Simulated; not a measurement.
In plane-wave PAW PBE, In in the body-centred tetragonal structure (I4/mmm) relaxes to a = 3.266 Å, c = 5.149 Å. In has 12 nearest neighbours from 3.27 Å (cuboctahedral).

Electronic character: metallic (no gap). Gap from PBE with spin–orbit coupling: none (metallic).

An equation-of-state fit gives a bulk modulus of 35.3 GPa.

Measured, for comparison: V (Å³/atom) 25.70 [static lattice; 0 K; as given in K. Lejaeghere, V. Van Speybroeck, G. Van Oost et al., Critical reviews in solid state and materials sciences (2013), arXiv:1204.2733] against 27.46; B₀ (GPa) 44.7 [static lattice; 0 K; as given in K. Lejaeghere, V. Van Speybroeck, G. Van Oost et al., Critical reviews in solid state and materials sciences (2013), arXiv:1204.2733] against 35.3. The calculation is for a static lattice.

The cell keeps a stress of up to 0.2 GPa. The PBE relaxation kept the symmetry of its start. Axis ratios of metals converge slowly with the k-mesh, so a and c are less sure than the volume. Spin–orbit coupling is left out wherever it is not named.

Potentials: the later of the program's two PAW sets.
